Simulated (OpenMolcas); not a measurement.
**A workflow on singlet CH2O**

Aim: the energy (HF/STO-3G), then a single-point energy (CASSCF(2,2)/STO-3G), then a single-point energy (CASPT2(2,2)/STO-3G), then a single-point energy (SC-NEVPT2(2,2)/STO-3G), then a single-point energy (MRCI(2,2)/STO-3G) of singlet CH2O. 

Program for the calculation: OpenMolcas 26.06.

1 further run of the same task is left out (for a known fault of the program).

**What is known from experiment.**

Formaldehyde is a planar molecule in its electronic ground state, X̃ ¹A₁. The ground-state rotational constants from earlier work, based on microwave frequencies and combination differences, are A″ = 281970.572 ± 0.024 MHz, B″ = 38836.0455 ± 0.0013 MHz and C″ = 34002.2034 ± 0.0012 MHz, as quoted in [1]. A fit to the Doppler-limited ultraviolet 2₀¹4₀³ band of the vapour at 293 K and 50 Pa gives 281970.85 ± 0.27, 38836.53 ± 0.27 and 34002.67 ± 0.16 MHz [1]. The two sets differ by less than 0.5 MHz, though for C″ this is about three times the fit uncertainty; the earlier set is the more precise. All these constants include zero-point motion. Those of the equilibrium structure are higher, by roughly 1 % for A and less for B and C.

The near-ultraviolet absorption leads to the Ã ¹A₂ state, which is pyramidal at equilibrium. Laser absorption at 293 K places the origin of the 2₀¹4₀³ band at 30340.08 cm⁻¹ and that of the 2₀²4₀¹ band at 919120592 ± 48 MHz, where the uncertainty is that of the fit only and the absolute accuracy is about 600 MHz [1]. Both upper levels carry quanta of C=O stretching and out-of-plane bending, so neither origin is a vertical or a 0–0 excitation energy. The upper-state constants A′, B′ and C′ are 246402.8 ± 4.0, 33158.0 ± 1.9 and 30268.8 ± 2.3 MHz for the level 2¹4³, and 259111.6 ± 4.3, 32952.3 ± 3.3 and 29764.4 ± 3.9 MHz for 2²4¹ [1]. Data at the high-wavenumber end were excluded from the 2₀¹4₀³ fit because line positions there were strongly perturbed [1].

Dual-comb spectroscopy of the vapour, at a resolution of 50 GHz, identified individual rovibronic transitions at 873.8, 874.6 and 875.4 THz (each ± 0.1 THz) in the 4₀³ band, and at 884.5 ± 0.2, 885.3 ± 0.2 and 886.2 ± 0.1 THz in the 2₀¹4₀¹ band [2]. These are not band maxima.

Photoionization of the gas, made by pyrolysis of paraformaldehyde, gives an appearance energy of 10.88 ± 0.04 eV for H₂CO⁺, from a linear extrapolation at threshold [3]. The source finds it in excellent agreement with the literature ionization energy [3].

The vibrational frequencies come from molecules in cold solids. In an argon matrix at 11 K, formaldehyde from irradiated methanol ice has its C=O stretch at 1742.1 cm⁻¹ and its CH₂ scissoring mode at 1499.1 cm⁻¹ [5]. Formaldehyde ice at 15 K absorbs near 1727 cm⁻¹ and at 1499 and 1253 cm⁻¹ [4]; the last band is probably the CH₂ rock. Formaldehyde formed from OCS and hydrogen atoms on amorphous water ice at 10 K has bands at 1720 and 1500 cm⁻¹ [6]. The C=O stretch is thus 15 to 22 cm⁻¹ lower in the ices than in argon, presumably through stronger intermolecular interactions, while the scissoring mode hardly moves. For the C=O stretch, the argon value is the closest of these to the free molecule. Harmonic frequencies for both modes lie higher than the observed fundamentals, by roughly 30 cm⁻¹, because of anharmonicity.

Sources

[1] "Spectroscopy of formaldehyde in the 30140-30790cm^-1 range" (2008, arXiv:0804.0207)
[2] "Broadband near-ultraviolet dual comb spectroscopy" (2023, arXiv:2312.07038)
[3] "Experimental Characterization of the Isomer-Selective Generation of the Astrochemically Relevant Hydroxymethylene Radical Cation (HCOH•+/DCOH•+)" (2024, doi:10.1021/acs.jpclett.4c02374)
[4] "H-atom addition and abstraction reactions in mixed CO, H2CO and CH3OH ices: an extended view on complex organic molecule formation" (2016, arXiv:1606.01049)
[5] "VIZSLA -- Versatile Ice Zigzag Sublimation Setup for Laboratory Astrochemistry" (2021, arXiv:2107.00445)
[6] "Successive H-atom addition to solid OCS on compact amorphous solid water" (2021, arXiv:2109.02296)

The runs below aren't set against these values.

**1. The structure to begin with**

CH2O: 4 atoms, total charge 0, spin state singlet. As SMILES of the parent species, `[CH2][O]`. The coordinates come from a GFN2-xTB relaxation. That shape belongs to the parent species and isn't relaxed for this state.

Bond lengths: C1–O2 1.274 Å, C1–H3 1.103 Å, C1–H4 1.103 Å. Angles: O2–C1–H3 116.8°, O2–C1–H4 116.8°, H3–C1–H4 107.0°.

**2. A single-point energy at HF/STO-3G (run 1)**

The input, coord.xyz:

```xyz
4

C      0.053560    -0.032980    -0.216490
O      0.971140     0.673500     0.315200
H     -0.951980     0.417180    -0.270270
H     -0.072720    -1.057700     0.171560
```

The input, step1.inp:

```
&GATEWAY
BASLIB = $CurrDir
COORD = coord.xyz
BASIS = STO-3G
GROUP = NoSym
&SEWARD
&SCF
PRORBITALS = 1 1
```

The basis set STO-3G is read from a file made from the Basis Set Exchange's data (not shown).

Run with:

```bash
$ export MOLCAS_MEM=1860
$ pymolcas step1.inp > step1.log
```

What it wrote:

```text
--- Start Module: gateway ---
[...]
--- Stop Module: gateway /rc=_RC_ALL_IS_WELL_ ---
--- Start Module: seward ---
[...]
      Basis functions           12
--- Stop Module: seward /rc=_RC_ALL_IS_WELL_ ---
--- Start Module: scf ---
[...]
       Convergence after  11 Iterations
[...]
::    Total SCF energy                               -112.3194350132
[...]
      Total spin, S                                     0.0000000000
[...]
      Total electronic charge=   16.000000
      Total            charge=   -0.000000
[...]
      Dipole Moment (debye):
      Origin of the operator (angstrom)=    0.5046    0.3243    0.0781
                   X= -1.1639E+00               Y= -7.6865E-01               Z= -2.4869E-01           Total=  1.4168E+00
      Quadrupole Moment (debye*angstrom):
[...]
--- Stop Module: scf /rc=_RC_ALL_IS_WELL_ ---
[...]
```

It took 1.6 s on 1 thread of Arm Neoverse V1, shared host; peak memory 0.37 GiB.

**3. The energy at CASSCF(2,2)/STO-3G (run 2)**

coord.xyz is that of step 2.

The input, step2.input:

```
&GATEWAY
 BasLib=$CurrDir
 Coord=coord.xyz
 Basis=STO-3G
 Group=NoSym

&SEWARD

&RASSCF
 FileOrb=$CurrDir/step1.ScfOrb
 Spin=1
 Nactel=2 0 0
 Inactive=7
 Ras2=2
 OrbListing=Nothing
 OrbAppear=Compact
```

The basis set STO-3G is read from a file made from the Basis Set Exchange's data (not shown).

Run with:

```bash
$ export MOLCAS_MEM=1860
$ pymolcas step2.input > step2.log
```

What it wrote:

```text
--- Start Module: gateway ---
[...]
--- Stop Module: gateway /rc=_RC_ALL_IS_WELL_ ---
--- Start Module: seward ---
[...]
      Basis functions           12
--- Stop Module: seward /rc=_RC_ALL_IS_WELL_ ---
--- Start Module: rasscf ---
[...]
      Number of active orbitals                  2
[...]
      Spin quantum number                      0.0
[...]
      Active orbitals                            2
[...]
      Number of CSFs                             3
[...]
      Number of root(s) required                 1
[...]
      Convergence after 32 iterations
[...]
      printout of CI-coefficients larger than  0.05 for root  1
      energy=    -112.335568
      conf/sym  11     Coeff  Weight
             1  20   0.99497 0.98997
             3  02  -0.10016 0.01003
      Natural orbitals and occupation numbers for root  1
      sym 1:   1.979937   0.020063
      ************************************************************************************************************************
      *                                                    Final results                                                     *
[...]
::    RASSCF root number  1 Total energy:   -112.33556808
[...]
      Total electronic charge=   16.000000
      Total            charge=   -0.000000
[...]
      Dipole Moment (debye):
      Origin of the operator (angstrom)=    0.5046    0.3243    0.0781
                   X= -1.1698E+00               Y= -7.6862E-01               Z= -2.5529E-01           Total=  1.4228E+00
      Quadrupole Moment (debye*angstrom):
[...]
--- Stop Module: rasscf /rc=_RC_ALL_IS_WELL_ ---
[...]
```

Wall time 2 s (1 thread of Arm Neoverse V1, shared host); peak memory 0.37 GiB.

**4. The energy at CASPT2(2,2)/STO-3G (run 3)**

coord.xyz is that of step 3.

The input, step3.inp:

```
* CH2O CASPT2
>>> EXPORT MOLCAS_PRINT=2

&GATEWAY
 BasLib
 $CurrDir
 Coord
 coord.xyz
 Basis
 STO-3G
 Group
 NoSym

&SEWARD

&RASSCF
 FileOrb
 $CurrDir/step2.RasOrb
 Spin
 1
 Nactel
 2 0 0
 Inactive
 7
 Ras2
 2
 OrbListing
 Nothing
 OrbAppear
 Compact

&CASPT2
 Imaginary
 0.1
 Frozen
 2
```

The basis set STO-3G is read from a file made from the Basis Set Exchange's data (not shown).

Run with:

```bash
$ export MOLCAS_MEM=1860
$ pymolcas step3.inp > step3.log
```

What it wrote:

```text
--- Start Module: gateway ---
[...]
--- Stop Module: gateway /rc=_RC_ALL_IS_WELL_ ---
[...]
      Basis functions           12
[...]
--- Start Module: rasscf ---
[...]
      Number of active orbitals                  2
[...]
      Spin quantum number                      0.0
[...]
      Active orbitals                            2
[...]
      Number of CSFs                             3
[...]
      Number of root(s) required                 1
[...]
      Convergence after  4 iterations
[...]
      printout of CI-coefficients larger than  0.05 for root  1
      energy=    -112.335568
      conf/sym  11     Coeff  Weight
             1  20   0.99497 0.98997
             3  02  -0.10016 0.01003
      Natural orbitals and occupation numbers for root  1
      sym 1:   1.979937   0.020063
      ************************************************************************************************************************
      *                                                    Final results                                                     *
[...]
::    RASSCF root number  1 Total energy:   -112.33556808
[...]
      Total electronic charge=   16.000000
      Total            charge=   -0.000000
[...]
      Dipole Moment (debye):
      Origin of the operator (angstrom)=    0.5046    0.3243    0.0781
                   X= -1.1698E+00               Y= -7.6863E-01               Z= -2.5530E-01           Total=  1.4228E+00
      Quadrupole Moment (debye*angstrom):
[...]
--- Stop Module: rasscf /rc=_RC_ALL_IS_WELL_ ---
--- Start Module: caspt2 ---
[...]
      E2 (Variational):          -0.1180517418
      Total energy:            -112.4536198237
[...]
      Reference weight:           0.94102
[...]
::    CASPT2 Root  1     Total energy:   -112.45361982
[...]
--- Stop Module: caspt2 /rc=_RC_ALL_IS_WELL_ ---
[...]
```

It took 1.6 s on 1 thread of Arm Neoverse V1, shared host; peak memory 0.37 GiB.

**5. A single-point energy at SC-NEVPT2(2,2)/STO-3G (run 4)**

coord.xyz is that of step 4.

The input, step4.inp:

```
* CH2O NEVPT2
&GATEWAY
BasLib = $CurrDir
Coord = coord.xyz
Basis = STO-3G
Group = NoSym
&SEWARD
&RASSCF
FileOrb = $CurrDir/step2.RasOrb
Spin = 1
Nactel = 2 0 0
Inactive = 7
Ras2 = 2
OrbListing = Nothing
OrbAppear = Compact
&CASPT2
SC-NEVPT2
Frozen = 2
```

The basis set STO-3G is read from a file made from the Basis Set Exchange's data (not shown).

Run with:

```bash
$ export MOLCAS_MEM=1860
$ pymolcas step4.inp > step4.log
```

What it wrote:

```text
--- Start Module: gateway ---
[...]
--- Stop Module: gateway /rc=_RC_ALL_IS_WELL_ ---
[...]
      Basis functions           12
[...]
--- Start Module: rasscf ---
[...]
      Number of active orbitals                  2
[...]
      Spin quantum number                      0.0
[...]
      Active orbitals                            2
[...]
      Number of CSFs                             3
[...]
      Number of root(s) required                 1
[...]
      Convergence after  4 iterations
[...]
      printout of CI-coefficients larger than  0.05 for root  1
      energy=    -112.335568
      conf/sym  11     Coeff  Weight
             1  20   0.99497 0.98997
             3  02  -0.10016 0.01003
      Natural orbitals and occupation numbers for root  1
      sym 1:   1.979937   0.020063
      ************************************************************************************************************************
      *                                                    Final results                                                     *
[...]
::    RASSCF root number  1 Total energy:   -112.33556808
[...]
      Total electronic charge=   16.000000
      Total            charge=   -0.000000
[...]
      Dipole Moment (debye):
      Origin of the operator (angstrom)=    0.5046    0.3243    0.0781
                   X= -1.1698E+00               Y= -7.6863E-01               Z= -2.5530E-01           Total=  1.4228E+00
      Quadrupole Moment (debye*angstrom):
[...]
--- Stop Module: rasscf /rc=_RC_ALL_IS_WELL_ ---
--- Start Module: caspt2 ---
[...]
      E2 (Variational):          -0.1147015763
[...]
      E2 (Variational):          -0.1146710253
      Total energy:            -112.4502391072
[...]
      Reference weight:           0.94473
[...]
::    SC-NEVPT2 Root  1     Total energy:   -112.45023911
[...]
--- Stop Module: caspt2 /rc=_RC_ALL_IS_WELL_ ---
[...]
```

Run time: 1.6 s. Hardware: 1 thread of Arm Neoverse V1, shared host; peak memory 0.37 GiB.

**6. The energy at MRCI(2,2)/STO-3G (run 5)**

coord.xyz is that of step 5.

The input, step5.inp:

```
* CH2O MRCI

&gateway
 baslib=$CurrDir
 coord=coord.xyz
 basis=STO-3G
 group=NoSym

&seward

&rasscf
 fileorb=$CurrDir/step2.RasOrb
 spin=1
 nactel=2 0 0
 inactive=7
 ras2=2
 orblisting=Nothing
 orbappear=Compact

&motra
 lumorb
 frozen=2

&guga
 electrons=12
 spin=1
 inactive=5
 active=2
 ciall=1

&mrci
 sdci
```

The basis set STO-3G is read from a file made from the Basis Set Exchange's data (not shown).

Run with:

```bash
$ export MOLCAS_MEM=1860
$ pymolcas step5.inp > step5.log
```

What it wrote:

```text
--- Start Module: gateway ---
[...]
--- Stop Module: gateway /rc=_RC_ALL_IS_WELL_ ---
[...]
      Basis functions           12
[...]
      Number of active orbitals                  2
[...]
      Spin quantum number                      0.0
[...]
      Active orbitals                            2
[...]
      Number of CSFs                             3
[...]
      Number of root(s) required                 1
[...]
      Convergence after  4 iterations
[...]
      printout of CI-coefficients larger than  0.05 for root  1
      energy=    -112.335568
      conf/sym  11     Coeff  Weight
             1  20   0.99497 0.98997
             3  02  -0.10016 0.01003
      Natural orbitals and occupation numbers for root  1
      sym 1:   1.979937   0.020063
      ************************************************************************************************************************
      *                                                    Final results                                                     *
[...]
::    RASSCF root number  1 Total energy:   -112.33556808
[...]
      Dipole Moment (debye):
      Origin of the operator (angstrom)=    0.5046    0.3243    0.0781
                   X= -1.1698E+00               Y= -7.6863E-01               Z= -2.5530E-01           Total=  1.4228E+00
      Quadrupole Moment (debye*angstrom):
[...]
--- Start Module: guga ---
[...]
--- Stop Module: guga /rc=_RC_ALL_IS_WELL_ ---
[...]
       (But an ACPF correction will be computed)
       USE THE DEFAULT ACPF G-VALUE GFAC=  0.16666666666666666
[...]
                      CI ENERGY:  -112.47174283
[...]
                ACPF CORRECTION:    -0.01152069
[...]
      Total electronic charge=   16.000000
      Total            charge=   -0.000000
[...]
     ACPF CORRECTION:     -0.01152069
[...]
  CI State   1     Total energy:   -112.47174283     QDav:     -0.01406278     QACPF:     -0.01152069
[...]
```

Run time: 1.7 s. Hardware: 1 thread of Arm Neoverse V1, shared host; peak memory 0.37 GiB.

**7. What came out**

| quantity | value |
| --- | --- |
| run 1, HF/STO-3G: total energy | -112.31944 Eh |
| run 1, HF/STO-3G: dipole moment | 1.42 D |
| run 1, HF/STO-3G: HOMO energy | -9.71 eV |
| run 1, HF/STO-3G: LUMO energy | 6.18 eV |
| run 1, HF/STO-3G: HOMO–LUMO gap | 15.89 eV |
| run 2, CASSCF(2,2)/STO-3G | no result (a known fault or a wrong state: its values are left out) |
| run 3, CASPT2(2,2)/STO-3G | no result (a known fault or a wrong state: its values are left out) |
| run 4, SC-NEVPT2(2,2)/STO-3G | no result (a known fault or a wrong state: its values are left out) |
| run 5, MRCI(2,2)/STO-3G | no result (a known fault or a wrong state: its values are left out) |

In words: Mulliken charges (run 1, HF/STO-3G) run from -0.15 on O2 to +0.06 on H4. 4 of the 5 runs ended normally but are set aside, since settings or state are in doubt.
